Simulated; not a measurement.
According to PBE in a plane-wave PAW code, BN in the zinc blende structure (F-43m) relaxes to a = 3.625 Å. N has 4 nearest neighbours from 1.57 Å (tetrahedral); B has 4 nearest neighbours from 1.57 Å (tetrahedral). Against the elements it lies at -1.17 eV/atom, with no fitted shifts.

It is gapped at this level: 4.46 eV (indirect). The valence maximum lies at Γ and the conduction minimum at X (3 equivalent valleys). Electrons at the band edge weigh 0.30, 0.30, 0.91 mₑ (principal values).

The bulk modulus is 371 GPa.

Measured, for comparison: gap (eV) 6.20 [room temperature; 300 K; as given in arXiv:1206.3780] against 4.46; a (Å) 3.593 [static lattice; 0 K; as given in Tamar Goldzak, Xiao Wang, Hong-Zhou Ye et al., The Journal of Chemical Physics (2022), arXiv:2208.04865] against 3.625; B₀ (GPa) 410 [static lattice; 0 K; as given in Daniel Mejia-Rodriguez, S. B. Trickey, Physical review. B. (2018), arXiv:1807.09216] against 371. The calculation is for a static lattice.

Symmetry was held in the PBE relaxation. The references are the lowest solids computed at this level, not always the standard phases (solids in place of the gases).

Potentials: the later of the program's two PAW sets.
